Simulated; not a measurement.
**H3O (doublet): the correlation ladder at distance O1–H3 along a hydrogen transfer = 1.057 Å, 6-31G**

Aim: climb from Hartree-Fock through coupled cluster and multireference methods for H3O (doublet) at one geometry and basis, and see what each rung misses.

The runs use an electronic-structure code, Gaussian basis; 6-31G, core rule «outside noble gas», up to 1 orbitals frozen.

The runs, in order: UHF; CCSD(T) on ROHF; CCSD(T) on UHF; BCCD(T) on ROHF; CISD; CCSDT(Q) on ROHF; CCSDT(Q) on UHF; CISDTQ; CCSDTQ on ROHF; CCSDTQ on UHF; CASSCF and MRCISD+Q, 3 electrons in 3 orbitals; CASSCF and NEVPT2, 3 electrons in 3 orbitals; CASSCF and MRCISD+Q, 9 electrons in 7 orbitals; CASSCF and NEVPT2, 9 electrons in 7 orbitals; Full CI.

32 further runs of the same task are left out: 2 that didn't finish, 30 set aside as unsound or not needed.

### Step 1. The system

The geometry derives from fragments relaxed apart (PBE0/def2-TZVP) and kept rigid, so it is no stationary point. A hydrogen atom is moved between rigid fragments.

4 atoms, charge 0, spin multiplicity 2.

Atoms are counted from 1 here; the program's logs count them from 0.

Bond lengths: O1–H2 0.960 Å, O1–H3 1.057 Å. Angles: H2–O1–H3 105.1°.

Coordinates:

```xyz
4
charge 0, multiplicity 2
O    -0.1451   -0.0491    0.0000
H    -0.3944    0.8775    0.0000
H     0.9119   -0.0491    0.0000
H     1.7859   -0.0491    0.0000
```

In the tables R marks a restricted open-shell determinant and U an unrestricted one; 'pair' is the active space of 3 electrons in 3 orbitals; 'valence' is the active space of 9 electrons in 7 orbitals; energies count from the table's Hartree-Fock row.

### Step 2. UHF

Input file in.yaml:

```yaml
crystal:
  periodic: [false, false, false]
  atoms:
    - {symbol: O, position_ang: [-0.145109, -0.049094, 0.000000]}
    - {symbol: H, position_ang: [-0.394418, 0.877481, 0.000000]}
    - {symbol: H, position_ang: [0.911891, -0.049094, 0.000000]}
    - {symbol: H, position_ang: [1.785891, -0.049094, 0.000000]}
basis:
  gaussian: {orbitals: 6-31G}
magnetization: {spin_polarized: true, initial_magnetization: 1}
hamiltonian: {xc: hf}
output: {orbitals: {seedname: orbitals}}
```

Launch:

```sh
$ dft run in.yaml --threads 1 --pin off --events-out ev --progress --plain --max-ram 2393MiB
```

The log of the run:

```text
Functional definition: HF
  name "HF"
  cite "Fock, Z. Phys. 61, 126 (1930) doi:10.1007/BF01340294"
  parent pbe
  exchange = exact_x
  correlation = 0
171 factors; integrals over basis functions are off by at most 7.0e-4 eV
mean field evaluation 1: about -2078.2503 eV, gradient 1.9e1 eV
mean field evaluation 2: about -2078.2534 eV, gradient 1.9e1 eV
mean field evaluation 4: about -2080.0076 eV, gradient 1.9e0 eV
mean field evaluation 8: about -2080.0469 eV, gradient 2.6e-4 eV
mean field evaluation 16: about -2077.8811 eV, gradient 6.9e-1 eV
mean field -2080.04686826 eV, -76.4403125020 hartree, gradient 2.8e-5 eV, S^2 0.776397; 0 other end points of the search recorded, 0 dependent functions left out
reference -2080.04686826 eV, -76.4403125020 hartree; 6, 5 occupied and 9, 10 virtual orbitals, 171 factors
Total energy: -2080.04686826 eV, -76.4403125020 hartree
```

It took 0.12 s on 1 thread of AMD EPYC 7R43, shared host.

From the report: ⟨S²⟩ of the determinant 0.776 (pure doublet: 0.75).

### Step 3. CCSD(T) on ROHF

in.yaml: that of step 2 with these lines changed.

```diff
@@ -9,4 +9,3 @@
   gaussian: {orbitals: 6-31G}
-magnetization: {spin_polarized: true, initial_magnetization: 1}
-hamiltonian: {xc: hf}
-output: {orbitals: {seedname: orbitals}}
+magnetization: {spin_polarized: false, initial_magnetization: 1}
+correlation: {method: ccsd_t, electrons: outside_noble_gas}
```

Same command.

The log of the run, shortened:

```text
Functional definition: HF
  name "HF"
  cite "Fock, Z. Phys. 61, 126 (1930) doi:10.1007/BF01340294"
  parent pbe
[...]
171 factors; integrals over basis functions are off by at most 7.0e-4 eV
[...]
mean field -2079.78574496 eV, -76.4307163980 hartree, gradient 2.4e-6 eV, S^2 0.750000; 4 other end points of the search recorded, 0 dependent functions left out
determinant -2079.78574496 eV, -76.4307163980 hartree, with singles and doubles -2083.87534468 eV, -76.5810064156 hartree
determinant -2077.83714202 eV, -76.3591065608 hartree, with singles and doubles -2081.13611665 eV, -76.4803416422 hartree
1 core orbitals not correlated: weight in the atoms' cores, before any rotation towards them, 1.000 or more for the frozen orbitals, at most 0.000 for the correlated occupied ones
reference -2079.78574496 eV, -76.4307163980 hartree; 5, 4 occupied and 9, 10 virtual orbitals, 171 factors
second order -3.75597802 eV of doubles, -0.12769769 eV of singles
cycle   1  -4.08930637 eV  change    2.9e-4 eV  update   4.9e-4
[...]
cycle   6  -4.08915384 eV  change   -6.8e-6 eV  update   4.8e-6
perturbative correction -0.04290840 eV, -0.0015768547 hartree
Total energy: -2083.91780720 eV, -76.5825668845 hartree
```

Run time: 0.45 s. Hardware: 1 thread of AMD EPYC 7R43, shared host.

From the report: correlation -4.1321 eV; T1 0.021; largest double amplitude 0.05.

### Step 4. CCSD(T) on UHF

in.yaml: that of step 3 with these lines changed.

```diff
@@ -9,3 +9,3 @@
   gaussian: {orbitals: 6-31G}
-magnetization: {spin_polarized: false, initial_magnetization: 1}
+magnetization: {spin_polarized: true, initial_magnetization: 1}
 correlation: {method: ccsd_t, electrons: outside_noble_gas}
```

The command is unchanged.

The log of the run, shortened:

```text
Functional definition: HF
  name "HF"
  cite "Fock, Z. Phys. 61, 126 (1930) doi:10.1007/BF01340294"
  parent pbe
[...]
171 factors; integrals over basis functions are off by at most 7.0e-4 eV
[...]
mean field -2080.04686826 eV, -76.4403125020 hartree, gradient 2.4e-6 eV, S^2 0.776397; 4 other end points of the search recorded, 0 dependent functions left out
determinant -2080.04686826 eV, -76.4403125020 hartree, with singles and doubles -2083.88206249 eV, -76.5812532906 hartree
determinant -2077.88327593 eV, -76.3608019505 hartree, with singles and doubles -2081.13641761 eV, -76.4803527023 hartree
1 core orbitals not correlated: weight in the atoms' cores, before any rotation towards them, 1.000 or more for the frozen orbitals, at most 0.000 for the correlated occupied ones
reference -2080.04686826 eV, -76.4403125020 hartree; 5, 4 occupied and 9, 10 virtual orbitals, 171 factors
second order -3.53653940 eV of doubles, -0.00000000 eV of singles
cycle   1  -3.83518642 eV  change    7.8e-6 eV  update   2.5e-4
[...]
cycle   6  -3.83520061 eV  change    1.7e-6 eV  update   3.0e-6
perturbative correction -0.03732821 eV, -0.0013717863 hartree
Total energy: -2083.91939707 eV, -76.5826253111 hartree
```

It took 0.42 s on 1 thread of AMD EPYC 7R43, shared host.

From the report: ⟨S²⟩ of the determinant 0.776 (pure doublet: 0.75); correlation -3.8725 eV; T1 0.013; largest double amplitude 0.05.

### Step 5. BCCD(T) on ROHF

in.yaml: that of step 4 with these lines changed.

```diff
@@ -9,3 +9,3 @@
   gaussian: {orbitals: 6-31G}
-magnetization: {spin_polarized: true, initial_magnetization: 1}
-correlation: {method: ccsd_t, electrons: outside_noble_gas}
+magnetization: {spin_polarized: false, initial_magnetization: 1}
+correlation: {method: bccd_t, electrons: outside_noble_gas}
```

Launched as before.

The log of the run, shortened:

```text
Functional definition: HF
  name "HF"
  cite "Fock, Z. Phys. 61, 126 (1930) doi:10.1007/BF01340294"
  parent pbe
[...]
171 factors; integrals over basis functions are off by at most 7.0e-4 eV
[...]
mean field -2079.78574496 eV, -76.4307163980 hartree, gradient 2.4e-6 eV, S^2 0.750000; 4 other end points of the search recorded, 0 dependent functions left out
determinant -2079.78574496 eV, -76.4307163980 hartree, with singles and doubles -2083.87534468 eV, -76.5810064156 hartree
determinant -2077.83714202 eV, -76.3591065608 hartree, with singles and doubles -2081.13611665 eV, -76.4803416422 hartree
1 core orbitals not correlated: weight in the atoms' cores, before any rotation towards them, 1.000 or more for the frozen orbitals, at most 0.000 for the correlated occupied ones
reference -2079.78574496 eV, -76.4307163980 hartree; 5, 4 occupied and 9, 10 virtual orbitals, 171 factors
second order -3.75597802 eV of doubles, -0.12769769 eV of singles
cycle   1  -4.09239083 eV  change   -2.8e-3 eV  update   6.0e-3
[...]
cycle   8  -4.08866201 eV  change   -5.0e-6 eV  update   7.8e-6
perturbative correction -0.04426473 eV, -0.0016266987 hartree
Total energy: -2083.91867170 eV, -76.5825986543 hartree
```

Wall time 0.54 s (1 thread of AMD EPYC 7R43, shared host).

From the report: correlation -4.1329 eV; largest double amplitude 0.05.

### Step 6. CISD

in.yaml: that of step 5 with these lines changed.

```diff
@@ -10,2 +10,2 @@
 magnetization: {spin_polarized: false, initial_magnetization: 1}
-correlation: {method: bccd_t, electrons: outside_noble_gas}
+correlation: {active_space: {ras: {orbitals: [4, 1, 9], electrons: 9, max_holes: 2, max_particles: 2}, fixed_orbitals: true}}
```

Launched as before.

The log of the run:

```text
Functional definition: HF
  name "HF"
  cite "Fock, Z. Phys. 61, 126 (1930) doi:10.1007/BF01340294"
  parent pbe
  exchange = exact_x
  correlation = 0
171 factors; integrals over basis functions are off by at most 7.0e-4 eV
mean field evaluation 1: about -2078.1423 eV, gradient 2.6e1 eV
mean field evaluation 2: about -2078.1445 eV, gradient 2.6e1 eV
mean field evaluation 4: about -2079.7616 eV, gradient 1.7e0 eV
mean field evaluation 8: about -2079.7853 eV, gradient 1.4e-1 eV
mean field evaluation 16: about -2077.8185 eV, gradient 2.3e0 eV
mean field evaluation 32: about -2077.8371 eV, gradient 6.0e-4 eV
mean field -2079.78574496 eV, -76.4307163980 hartree, gradient 2.4e-6 eV, S^2 0.750000; 4 other end points of the search recorded, 0 dependent functions left out
reference -2079.78574496 eV, -76.4307163980 hartree; 6, 5 occupied and 9, 10 virtual orbitals, 171 factors
state -2083.69609701 eV, -76.5744191853 hartree
Total energy: -2083.69609701 eV, -76.5744191853 hartree
```

It took 0.33 s on 1 thread of AMD EPYC 7R43, shared host.

From the report: 2,036 determinants.

### Step 7. CCSDT(Q) on ROHF

in.yaml: that of step 6 with these lines changed.

```diff
@@ -10,2 +10,2 @@
 magnetization: {spin_polarized: false, initial_magnetization: 1}
-correlation: {active_space: {ras: {orbitals: [4, 1, 9], electrons: 9, max_holes: 2, max_particles: 2}, fixed_orbitals: true}}
+correlation: {method: ccsdt_q, electrons: outside_noble_gas}
```

Launched as before.

The log of the run, shortened:

```text
Functional definition: HF
  name "HF"
  cite "Fock, Z. Phys. 61, 126 (1930) doi:10.1007/BF01340294"
  parent pbe
[...]
267 factors; integrals over basis functions are off by at most 6.4e-8 eV
[...]
mean field -2079.78578421 eV, -76.4307178402 hartree, gradient 2.4e-6 eV, S^2 0.750000; 4 other end points of the search recorded, 0 dependent functions left out
determinant -2079.78578421 eV, -76.4307178402 hartree, with singles and doubles -2083.87542536 eV, -76.5810093803 hartree
determinant -2077.83718883 eV, -76.3591082809 hartree, with singles and doubles -2081.13620710 eV, -76.4803449663 hartree
1 core orbitals not correlated: weight in the atoms' cores, before any rotation towards them, 1.000 or more for the frozen orbitals, at most 0.000 for the correlated occupied ones
reference -2079.78578421 eV, -76.4307178402 hartree; 5, 4 occupied and 9, 10 virtual orbitals, 267 factors
second order -3.75605434 eV of doubles, -0.12769736 eV of singles
cycle   1  -3.92143470 eV  change   -3.3e-2 eV  update   4.8e-2
[...]
cycle  14  -4.13725422 eV  change   -2.0e-7 eV  update   6.3e-7
perturbative correction -0.01376991 eV, -0.0005060348 hartree
Total energy: -2083.93680833 eV, -76.5832651630 hartree
```

Run time: 2.6 s. Hardware: 1 thread of AMD EPYC 7R43, shared host.

From the report: correlation -4.1510 eV; T1 0.021; largest double amplitude 0.05.

### Step 8. CCSDT(Q) on UHF

in.yaml: that of step 7 with these lines changed.

```diff
@@ -9,3 +9,3 @@
   gaussian: {orbitals: 6-31G}
-magnetization: {spin_polarized: false, initial_magnetization: 1}
+magnetization: {spin_polarized: true, initial_magnetization: 1}
 correlation: {method: ccsdt_q, electrons: outside_noble_gas}
```

Launched as before.

The log of the run, shortened:

```text
Functional definition: HF
  name "HF"
  cite "Fock, Z. Phys. 61, 126 (1930) doi:10.1007/BF01340294"
  parent pbe
[...]
267 factors; integrals over basis functions are off by at most 6.4e-8 eV
[...]
mean field -2080.04690640 eV, -76.4403139039 hartree, gradient 2.4e-6 eV, S^2 0.776397; 4 other end points of the search recorded, 0 dependent functions left out
determinant -2080.04690640 eV, -76.4403139039 hartree, with singles and doubles -2083.88214323 eV, -76.5812562577 hartree
determinant -2077.88332240 eV, -76.3608036584 hartree, with singles and doubles -2081.13650779 eV, -76.4803560163 hartree
1 core orbitals not correlated: weight in the atoms' cores, before any rotation towards them, 1.000 or more for the frozen orbitals, at most 0.000 for the correlated occupied ones
reference -2080.04690640 eV, -76.4403139039 hartree; 5, 4 occupied and 9, 10 virtual orbitals, 267 factors
second order -3.53661405 eV of doubles, -0.00000000 eV of singles
cycle   1  -3.64461206 eV  change   -1.1e-1 eV  update   4.9e-2
[...]
cycle  14  -3.87682044 eV  change   -6.9e-7 eV  update   6.6e-7
perturbative correction -0.01278275 eV, -0.0004697574 hartree
Total energy: -2083.93650959 eV, -76.5832541847 hartree
```

It took 2.4 s on 1 thread of AMD EPYC 7R43, shared host.

From the report: ⟨S²⟩ of the determinant 0.776 (pure doublet: 0.75); correlation -3.8896 eV; T1 0.013; largest double amplitude 0.05.

### Step 9. CISDTQ

in.yaml: that of step 8 with these lines changed.

```diff
@@ -9,3 +9,3 @@
   gaussian: {orbitals: 6-31G}
-magnetization: {spin_polarized: true, initial_magnetization: 1}
-correlation: {method: ccsdt_q, electrons: outside_noble_gas}
+magnetization: {spin_polarized: false, initial_magnetization: 1}
+correlation: {active_space: {ras: {orbitals: [4, 1, 9], electrons: 9, max_holes: 4, max_particles: 4}, fixed_orbitals: true}}
```

The command is unchanged.

The log of the run:

```text
Functional definition: HF
  name "HF"
  cite "Fock, Z. Phys. 61, 126 (1930) doi:10.1007/BF01340294"
  parent pbe
  exchange = exact_x
  correlation = 0
171 factors; integrals over basis functions are off by at most 7.0e-4 eV
mean field evaluation 1: about -2078.1423 eV, gradient 2.6e1 eV
mean field evaluation 2: about -2078.1445 eV, gradient 2.6e1 eV
mean field evaluation 4: about -2079.7616 eV, gradient 1.7e0 eV
mean field evaluation 8: about -2079.7853 eV, gradient 1.4e-1 eV
mean field evaluation 16: about -2077.8185 eV, gradient 2.3e0 eV
mean field evaluation 32: about -2077.8371 eV, gradient 6.0e-4 eV
mean field -2079.78574496 eV, -76.4307163980 hartree, gradient 2.4e-6 eV, S^2 0.750000; 4 other end points of the search recorded, 0 dependent functions left out
reference -2079.78574496 eV, -76.4307163980 hartree; 6, 5 occupied and 9, 10 virtual orbitals, 171 factors
state -2083.92964531 eV, -76.5830019271 hartree
Total energy: -2083.92964531 eV, -76.5830019271 hartree
```

It took 1.5 s on 1 thread of AMD EPYC 7R43, shared host.

From the report: 115,202 determinants.

### Step 10. CCSDTQ on ROHF

in.yaml: that of step 9 with these lines changed.

```diff
@@ -10,2 +10,2 @@
 magnetization: {spin_polarized: false, initial_magnetization: 1}
-correlation: {active_space: {ras: {orbitals: [4, 1, 9], electrons: 9, max_holes: 4, max_particles: 4}, fixed_orbitals: true}}
+correlation: {method: ccsdtq, electrons: outside_noble_gas}
```

The command is unchanged.

The log of the run, shortened:

```text
Functional definition: HF
  name "HF"
  cite "Fock, Z. Phys. 61, 126 (1930) doi:10.1007/BF01340294"
  parent pbe
[...]
267 factors; integrals over basis functions are off by at most 6.4e-8 eV
[...]
mean field -2079.78578421 eV, -76.4307178402 hartree, gradient 2.4e-6 eV, S^2 0.750000; 4 other end points of the search recorded, 0 dependent functions left out
determinant -2079.78578421 eV, -76.4307178402 hartree, with singles and doubles -2083.87542536 eV, -76.5810093803 hartree
determinant -2077.83718883 eV, -76.3591082809 hartree, with singles and doubles -2081.13620710 eV, -76.4803449663 hartree
1 core orbitals not correlated: weight in the atoms' cores, before any rotation towards them, 1.000 or more for the frozen orbitals, at most 0.000 for the correlated occupied ones
reference -2079.78578421 eV, -76.4307178402 hartree; 5, 4 occupied and 9, 10 virtual orbitals, 267 factors
second order -3.75605434 eV of doubles, -0.12769736 eV of singles
cycle   1  -3.92143470 eV  change   -3.3e-2 eV  update   4.8e-2
[...]
cycle  15  -4.14998111 eV  change    1.1e-7 eV  update   4.7e-7
Total energy: -2083.93576532 eV, -76.5832268329 hartree
```

Run time: 20 s. Hardware: 1 thread of AMD EPYC 7R43, shared host.

From the report: correlation -4.1500 eV; T1 0.021; largest double amplitude 0.05.

### Step 11. CCSDTQ on UHF

in.yaml: that of step 10 with these lines changed.

```diff
@@ -9,3 +9,3 @@
   gaussian: {orbitals: 6-31G}
-magnetization: {spin_polarized: false, initial_magnetization: 1}
+magnetization: {spin_polarized: true, initial_magnetization: 1}
 correlation: {method: ccsdtq, electrons: outside_noble_gas}
```

Launched as before.

The log of the run, shortened:

```text
Functional definition: HF
  name "HF"
  cite "Fock, Z. Phys. 61, 126 (1930) doi:10.1007/BF01340294"
  parent pbe
[...]
267 factors; integrals over basis functions are off by at most 6.4e-8 eV
[...]
mean field -2080.04690640 eV, -76.4403139039 hartree, gradient 2.4e-6 eV, S^2 0.776397; 4 other end points of the search recorded, 0 dependent functions left out
determinant -2080.04690640 eV, -76.4403139039 hartree, with singles and doubles -2083.88214323 eV, -76.5812562577 hartree
determinant -2077.88332240 eV, -76.3608036584 hartree, with singles and doubles -2081.13650779 eV, -76.4803560163 hartree
1 core orbitals not correlated: weight in the atoms' cores, before any rotation towards them, 1.000 or more for the frozen orbitals, at most 0.000 for the correlated occupied ones
reference -2080.04690640 eV, -76.4403139039 hartree; 5, 4 occupied and 9, 10 virtual orbitals, 267 factors
second order -3.53661405 eV of doubles, -0.00000000 eV of singles
cycle   1  -3.64461206 eV  change   -1.1e-1 eV  update   4.9e-2
[...]
cycle  15  -3.88900088 eV  change    5.1e-8 eV  update   4.3e-7
Total energy: -2083.93590728 eV, -76.5832320501 hartree
```

Run time: 21 s. Hardware: 1 thread of AMD EPYC 7R43, shared host.

From the report: ⟨S²⟩ of the determinant 0.776 (pure doublet: 0.75); correlation -3.8890 eV; T1 0.013; largest double amplitude 0.05.

### Step 12. CASSCF and MRCISD+Q, 3 electrons in 3 orbitals

in.yaml: that of step 11 with these lines changed.

```diff
@@ -9,3 +9,3 @@
   gaussian: {orbitals: 6-31G}
-magnetization: {spin_polarized: true, initial_magnetization: 1}
-correlation: {method: ccsdtq, electrons: outside_noble_gas}
+magnetization: {spin_polarized: false, initial_magnetization: 1}
+correlation: {method: fic_mrcisd_q, electrons: outside_noble_gas, active_space: {window: {electrons: 3, orbitals: 3}}}
```

Launched as before.

The log of the run, shortened:

```text
Functional definition: HF
  name "HF"
  cite "Fock, Z. Phys. 61, 126 (1930) doi:10.1007/BF01340294"
  parent pbe
[...]
171 factors; integrals over basis functions are off by at most 7.0e-4 eV
[...]
mean field -2079.78574496 eV, -76.4307163980 hartree, gradient 2.4e-6 eV, S^2 0.750000; 4 other end points of the search recorded, 0 dependent functions left out
reference -2079.78574496 eV, -76.4307163980 hartree; 6, 5 occupied and 9, 10 virtual orbitals, 171 factors
state -2080.60133934 eV, -76.4606889385 hartree
contracted CI cycle   1: correlation 0.00000000 eV, 0.0000000000 hartree, residual 1.71e1 eV
contracted CI cycle   2: correlation -3.02162650 eV, -0.1110427257 hartree, residual 3.05e0 eV
contracted CI cycle   3: correlation -3.15207325 eV, -0.1158365555 hartree, residual 7.43e-1 eV
contracted CI cycle   4: correlation -3.15993459 eV, -0.1161254543 hartree, residual 1.84e-1 eV
contracted CI cycle   5: correlation -3.16050549 eV, -0.1161464346 hartree, residual 6.87e-2 eV
contracted CI cycle   6: correlation -3.16059349 eV, -0.1161496686 hartree, residual 2.94e-2 eV
contracted CI cycle   7: correlation -3.16060960 eV, -0.1161502605 hartree, residual 1.09e-2 eV
contracted CI cycle   8: correlation -3.16061166 eV, -0.1161503363 hartree, residual 3.79e-3 eV
contracted CI cycle   9: correlation -3.16061191 eV, -0.1161503452 hartree, residual 1.47e-3 eV
state -2080.60133934 eV, -76.4606889385 hartree; corrected -2083.88561724 eV, -76.5813839250 hartree
Total energy: -2083.88561724 eV, -76.5813839250 hartree
```

Run time: 0.36 s. Hardware: 1 thread of AMD EPYC 7R43, shared host.

From the report: 9 determinants; active occupations 1.97, 1.00, 0.03.

### Step 13. CASSCF and NEVPT2, 3 electrons in 3 orbitals

in.yaml: that of step 12 with these lines changed.

```diff
@@ -10,2 +10,2 @@
 magnetization: {spin_polarized: false, initial_magnetization: 1}
-correlation: {method: fic_mrcisd_q, electrons: outside_noble_gas, active_space: {window: {electrons: 3, orbitals: 3}}}
+correlation: {method: sc_nevpt2, electrons: outside_noble_gas, active_space: {window: {electrons: 3, orbitals: 3}}}
```

The command is unchanged.

The log of the run:

```text
Functional definition: HF
  name "HF"
  cite "Fock, Z. Phys. 61, 126 (1930) doi:10.1007/BF01340294"
  parent pbe
  exchange = exact_x
  correlation = 0
171 factors; integrals over basis functions are off by at most 7.0e-4 eV
mean field evaluation 1: about -2078.1423 eV, gradient 2.6e1 eV
mean field evaluation 2: about -2078.1445 eV, gradient 2.6e1 eV
mean field evaluation 4: about -2079.7616 eV, gradient 1.7e0 eV
mean field evaluation 8: about -2079.7853 eV, gradient 1.4e-1 eV
mean field evaluation 16: about -2077.8185 eV, gradient 2.3e0 eV
mean field evaluation 32: about -2077.8371 eV, gradient 6.0e-4 eV
mean field -2079.78574496 eV, -76.4307163980 hartree, gradient 2.4e-6 eV, S^2 0.750000; 4 other end points of the search recorded, 0 dependent functions left out
reference -2079.78574496 eV, -76.4307163980 hartree; 6, 5 occupied and 9, 10 virtual orbitals, 171 factors
state -2080.60133934 eV, -76.4606889385 hartree
state -2080.60133934 eV, -76.4606889385 hartree; corrected -2083.72360749 eV, -76.5754301768 hartree
Total energy: -2083.72360749 eV, -76.5754301768 hartree
```

Wall time 0.21 s (1 thread of AMD EPYC 7R43, shared host).

From the report: 9 determinants; active occupations 1.97, 1.00, 0.03.

[end of part 1 of 2]
